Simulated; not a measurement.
With the unnamed program at the HSE06 level (PAW), BaZrO₃ in the cubic perovskite structure (Pm-3m) relaxes to a = 4.192 Å. Ba has 12 nearest neighbours from 2.96 Å (cuboctahedral); Zr has 6 nearest neighbours from 2.10 Å (octahedral).

The Kohn–Sham gap is 4.72 eV (indirect). The valence maximum lies at R and the conduction minimum at Γ. Gap from HSE06 with spin–orbit coupling: 4.68 eV (at the special points and the edges found without it).

The bulk modulus is 165 GPa. Bader charges are O -1.43, Ba +1.59, Zr +2.69 e.

Measured, for comparison: gap (eV) 5.30 [optical gap; temperature not stated; as given in Woong-Jhae Lee, Hyung Joon Kim, Jeonghun Kang et al., Annual Review of Materials Research (2017), arXiv:1707.09778] against 4.72 (4.68 with spin–orbit coupling); a (Å) 4.191 [temperature not stated; as given in arXiv:1010.1170] against 4.192; B₀ (GPa) 189 [temperature not stated; as given in M. Sepliarsky, R. Machado, S. Tinte et al., Physical review. B. (2023), arXiv:2212.03924] against 165. The calculation is for a static lattice.

Symmetry was held in the HSE06 relaxation. The run is not spin-polarised. The hybrid was solved on a coarse mesh, the path and, where they were found, the r²SCAN edge points; its band edges are the extreme levels among these. Scalar-relativistic: spin–orbit coupling is off unless named, which matters more the heavier the elements.

Potentials: the later of the program's two PAW sets.
